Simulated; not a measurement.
# CH₅BS: single points with varied inputs

Aim: run CH₅BS under a spread of inputs, and see what each costs and gives.

The runs use an electronic-structure code, Gaussian basis; the settings change from run to run.

### Step 1. The relaxed structure

An earlier PBE0-D4 in a triple-zeta def2 set relaxation fixed the geometry.

8 atoms, charge 0, spin multiplicity 1.

Atoms are counted from 1 here; the program's logs count them from 0.

Bond lengths: B1–C2 1.548 Å, B1–H4 1.197 Å, B1–H5 1.198 Å, C2–S3 1.811 Å, C2–H6 1.095 Å, C2–H7 1.103 Å, S3–H8 1.341 Å. Angles: C2–B1–H4 122.4°, C2–B1–H5 118.3°, H4–B1–H5 119.3°, B1–C2–S3 119.2°, B1–C2–H6 109.9°, B1–C2–H7 104.4°, S3–C2–H6 108.4°, S3–C2–H7 109.6°, H6–C2–H7 104.2°, C2–S3–H8 97.1°.

Coordinates:

```
B    -0.6460    0.5379   -0.6070
C     0.5443    0.1945    0.3215
S     0.6429   -1.4563    1.0595
H    -1.4051   -0.2950   -1.0113
H    -0.7781    1.6732   -0.9643
H     0.6178    0.9367    1.1238
H     1.4378    0.3768   -0.2987
H    -0.3215   -2.0250    0.3207
```

### Step 2. PBEsol/pcseg-2

Options: density fitting with cc-pVTZ-jkfit, D3(BJ) with three-body dispersion, the search for lower states set to off.

in.yaml reads:

```yaml
crystal:
  periodic: [false, false, false]
  atoms:
    - {symbol: B, position_ang: [-0.646010, 0.537927, -0.606963]}
    - {symbol: C, position_ang: [0.544336, 0.194541, 0.321488]}
    - {symbol: S, position_ang: [0.642945, -1.456278, 1.059524]}
    - {symbol: H, position_ang: [-1.405084, -0.294976, -1.011307]}
    - {symbol: H, position_ang: [-0.778056, 1.673222, -0.964288]}
    - {symbol: H, position_ang: [0.617804, 0.936682, 1.123839]}
    - {symbol: H, position_ang: [1.437758, 0.376776, -0.298708]}
    - {symbol: H, position_ang: [-0.321494, -2.024992, 0.320717]}
basis:
  gaussian: {orbitals: pcseg-2, fitting: {mean_field: cc-pVTZ-jkfit}}
hamiltonian: {xc: {name: PBEsol}, dispersion: d3bjatm}
scf: {lower_state_search: off}
```

Started as:

```bash
dft run in.yaml --threads 2 --pin off --events-out ev --progress --plain --max-ram 4352MiB
```

Output:

```text
Functional definition: PBEsol
  name "PBEsol"
  cite "Perdew et al., Phys. Rev. Lett. 100, 136406 (2008) doi:10.1103/PhysRevLett.100.136406"
  cite "Perdew, Burke & Ernzerhof, Phys. Rev. Lett. 77, 3865 (1996) doi:10.1103/PhysRevLett.77.3865"
  parent pbesol
  exchange = pbesol_x
  correlation = pbesol_c
these checks for a lower state are left out or cut short: stability, starts, cluster_reference, orbital_swaps, neighbouring_geometries, increment
429 factors; integrals over basis functions are off by at most 9.0e-1 eV
mean field evaluation 1: about -12588.6837 eV, gradient 5.8e1 eV
mean field evaluation 2: about -12573.4722 eV, gradient 8.8e1 eV
mean field evaluation 4: about -12596.9492 eV, gradient 4.8e0 eV
mean field evaluation 8: about -12597.0091 eV, gradient 6.8e-2 eV
mean field evaluation 16: about -12597.0091 eV, gradient 2.4e-6 eV
mean field -12597.00906981 eV, -462.9315447562 hartree, gradient 4.9e-7 eV, S^2 0.000000; 0 other end points of the search recorded, 0 dependent functions left out
reference -12597.00911806 eV, -462.9315465293 hartree; 16, 16 occupied and 148, 148 virtual orbitals, 429 factors
Total energy: -12597.06028782 eV, -462.9334269833 hartree
Checks for a lower state left out: stability, starts, cluster_reference, orbital_swaps, neighbouring_geometries, increment
```

It took 0.85 s on 2 threads of Arm Neoverse V1, shared host.

### Step 3. wPBEh/ANO-RCC-VTZP

Options: charge -1, multiplicity 2.

Edit in.yaml of step 2 so:

```diff
@@ -12,4 +12,6 @@
 basis:
-  gaussian: {orbitals: pcseg-2, fitting: {mean_field: cc-pVTZ-jkfit}}
-hamiltonian: {xc: {name: PBEsol}, dispersion: d3bjatm}
-scf: {lower_state_search: off}
+  gaussian: {orbitals: ANO-RCC-VTZP}
+total_charge: -1
+magnetization: {spin_polarized: true, initial_magnetization: 1}
+hamiltonian: {xc: {name: wPBEh}}
+output: {forces: true}
```

Same command.

Output, shortened:

```text
Functional definition: wPBEh
  name "wPBEh"
  cite "Heyd, Scuseria & Ernzerhof, J. Chem. Phys. 118, 8207 (2003) doi:10.1063/1.1564060"
  cite "Krukau, Vydrov, Izmaylov & Scuseria, J. Chem. Phys. 125, 224106 (2006) doi:10.1063/1.2404663"
  cite "Heyd & Scuseria, J. Chem. Phys. 120, 7274 (2004) doi:10.1063/1.1668634"
  cite "Ernzerhof & Perdew, J. Chem. Phys. 109, 3313 (1998) doi:10.1063/1.476928"
  cite "Perdew, Burke & Ernzerhof, Phys. Rev. Lett. 77, 3865 (1996) doi:10.1103/PhysRevLett.77.3865"
  parent pbe
[...]
1152 factors; their error is unknown
94 factors; integrals over basis functions are off by at most 2.7e-6 eV
[...]
mean field -12655.17032051 eV, -465.0689312962 hartree, gradient 8.9e-6 eV, S^2 0.754405; 8 other end points of the search recorded, 0 dependent functions left out
[...]
reference -12655.17038578 eV, -465.0689336948 hartree; 17, 16 occupied and 147, 148 virtual orbitals, 1152 factors
Total energy: -12655.17038578 eV, -465.0689336948 hartree
Relativity: scalar
Atom 0 at    -0.646010     0.537927    -0.606963 Å, force    -1.282358    -0.017151    -0.473655 eV/Å
Atom 1 at     0.544336     0.194541     0.321488 Å, force     1.265099     0.649234     0.015603 eV/Å
Atom 2 at     0.642945    -1.456278     1.059524 Å, force     0.077983    -0.037850     0.078609 eV/Å
Atom 3 at    -1.405084    -0.294976    -1.011307 Å, force    -0.203478    -0.352096    -0.170437 eV/Å
Atom 4 at    -0.778056     1.673222    -0.964288 Å, force    -0.005384     0.411565    -0.072604 eV/Å
Atom 5 at     0.617804     0.936682     1.123839 Å, force     0.001572    -0.242238     0.257982 eV/Å
Atom 6 at     1.437758     0.376776    -0.298708 Å, force     0.213802    -0.446412     0.393238 eV/Å
Atom 7 at    -0.321494    -2.024992     0.320717 Å, force    -0.067236     0.034948    -0.028736 eV/Å
Dipole moment:     0.665214    -0.599106     0.603793 e Å
```

It took 18 s on 2 threads of Arm Neoverse V1, shared host; peak memory 0.64 GiB.

Largest force 1.422 eV/Å, ⟨S²⟩ 0.754.

### Step 4. rPW86-PBE/def2-mTZVP

Set apart from the defaults: unrestricted orbitals, atoms shaken by 0.03 Å, the search for lower states set to off.

in.yaml reads:

```yaml
crystal:
  periodic: [false, false, false]
  atoms:
    - {symbol: B, position_ang: [-0.635104, 0.548337, -0.566187]}
    - {symbol: C, position_ang: [0.552235, 0.210036, 0.278959]}
    - {symbol: S, position_ang: [0.678134, -1.469605, 1.102072]}
    - {symbol: H, position_ang: [-1.443161, -0.305018, -1.041412]}
    - {symbol: H, position_ang: [-0.799250, 1.643128, -0.966022]}
    - {symbol: H, position_ang: [0.660059, 0.930593, 1.149155]}
    - {symbol: H, position_ang: [1.356810, 0.351838, -0.304968]}
    - {symbol: H, position_ang: [-0.263433, -2.037305, 0.404618]}
basis:
  gaussian: {orbitals: def2-mTZVP}
magnetization: {spin_polarized: true, initial_magnetization: 0}
hamiltonian: {xc: {name: rPW86-PBE}}
scf: {lower_state_search: off}
output: {forces: true}
```

Launched as before.

Output, shortened:

```text
Functional definition: rPW86-PBE
  name "rPW86-PBE"
  cite "Murray, Lee & Langreth, J. Chem. Theory Comput. 5, 2754 (2009) doi:10.1021/ct900365q"
  cite "Perdew, Burke & Ernzerhof, Phys. Rev. Lett. 77, 3865 (1996) doi:10.1103/PhysRevLett.77.3865"
  parent pbe
[...]
804 factors; their error is unknown
[...]
mean field -12643.73364358 eV, -464.6486411709 hartree, gradient 5.1e-6 eV, S^2 0.000000; 0 other end points of the search recorded, 0 dependent functions left out
[...]
reference -12643.73374798 eV, -464.6486450079 hartree; 16, 16 occupied and 59, 59 virtual orbitals, 804 factors
Total energy: -12643.73374798 eV, -464.6486450079 hartree
Atom 0 at    -0.635104     0.548337    -0.566187 Å, force    -2.023467    -0.991243    -1.519734 eV/Å
Atom 1 at     0.552235     0.210036     0.278959 Å, force    -2.142517    -0.490762     4.197382 eV/Å
Atom 2 at     0.678134    -1.469605     1.102072 Å, force     1.187663     0.741423     0.709714 eV/Å
Atom 3 at    -1.443161    -0.305018    -1.041412 Å, force     0.818663     0.759456     0.651259 eV/Å
Atom 4 at    -0.799250     1.643128    -0.966022 Å, force     0.007642     0.538008     0.000421 eV/Å
Atom 5 at     0.660059     0.930593     1.149155 Å, force    -0.026553    -0.374148    -0.917041 eV/Å
Atom 6 at     1.356810     0.351838    -0.304968 Å, force     3.386938     0.586452    -2.219889 eV/Å
Atom 7 at    -0.263433    -2.037305     0.404618 Å, force    -1.208369    -0.769187    -0.902112 eV/Å
Dipole moment:    -0.040218     0.235002    -0.161430 e Å
Checks for a lower state left out: stability, starts, cluster_reference, orbital_swaps, neighbouring_geometries, increment
```

Run time: 2.9 s. Hardware: 2 threads of Arm Neoverse V1, shared host.

Largest force 4.738 eV/Å, dipole 1.38 D, ⟨S²⟩ 0.000.

### Step 5. SVWN5/6-31++G**

This run has atoms shaken by 0.08 Å.

in.yaml reads:

```yaml
crystal:
  periodic: [false, false, false]
  atoms:
    - {symbol: B, position_ang: [-0.765165, 0.603458, -0.576830]}
    - {symbol: C, position_ang: [0.569098, 0.299673, 0.369918]}
    - {symbol: S, position_ang: [0.593610, -1.561161, 0.999903]}
    - {symbol: H, position_ang: [-1.480710, -0.262095, -1.055371]}
    - {symbol: H, position_ang: [-0.811415, 1.559205, -0.899197]}
    - {symbol: H, position_ang: [0.552689, 0.913984, 1.164757]}
    - {symbol: H, position_ang: [1.571683, 0.281794, -0.161446]}
    - {symbol: H, position_ang: [-0.479640, -2.193990, 0.318385]}
basis:
  gaussian: {orbitals: "6-31++G**"}
hamiltonian: {xc: {name: SVWN5}}
output: {forces: true}
```

Launched as before.

Output, shortened:

```text
Functional definition: SVWN5
  name "SVWN5"
  cite "Dirac, Proc. Camb. Phil. Soc. 26, 376 (1930) doi:10.1017/S0305004100016108"
  cite "Slater, Phys. Rev. 81, 385 (1951) doi:10.1103/PhysRev.81.385"
  cite "Vosko, Wilk & Nusair, Can. J. Phys. 58, 1200 (1980) doi:10.1139/p80-159"
[...]
928 factors; their error is unknown
[...]
mean field -12571.53906474 eV, -461.9955393340 hartree, gradient 2.5e-5 eV, S^2 0.000000; 0 other end points of the search recorded, 0 dependent functions left out
[...]
reference -12571.53914021 eV, -461.9955421075 hartree; 16, 16 occupied and 75, 75 virtual orbitals, 928 factors
Total energy: -12571.53914021 eV, -461.9955421075 hartree
Atom 0 at    -0.765165     0.603458    -0.576830 Å, force     2.862697    -7.332672     2.535894 eV/Å
Atom 1 at     0.569098     0.299673     0.369918 Å, force    -1.594412    -4.879958    -4.493947 eV/Å
Atom 2 at     0.593610    -1.561161     0.999903 Å, force    -0.584088     0.637155    -0.320234 eV/Å
Atom 3 at    -1.480710    -0.262095    -1.055371 Å, force     0.118107     0.141664     0.461946 eV/Å
Atom 4 at    -0.811415     1.559205    -0.899197 Å, force    -0.832791     7.266824    -2.228677 eV/Å
Atom 5 at     0.552689     0.913984     1.164757 Å, force     0.218466     2.495788     3.492570 eV/Å
Atom 6 at     1.571683     0.281794    -0.161446 Å, force    -0.984664     0.644954     0.177652 eV/Å
Atom 7 at    -0.479640    -2.193990     0.318385 Å, force     0.796685     1.026246     0.374796 eV/Å
Dipole moment:    -0.151276     0.346588    -0.214964 e Å
```

Run time: 0.85 s. Hardware: 2 threads of Arm Neoverse V1, shared host.

Largest force 8.270 eV/Å, dipole 2.09 D.

(Continued in part 2 of 2.)
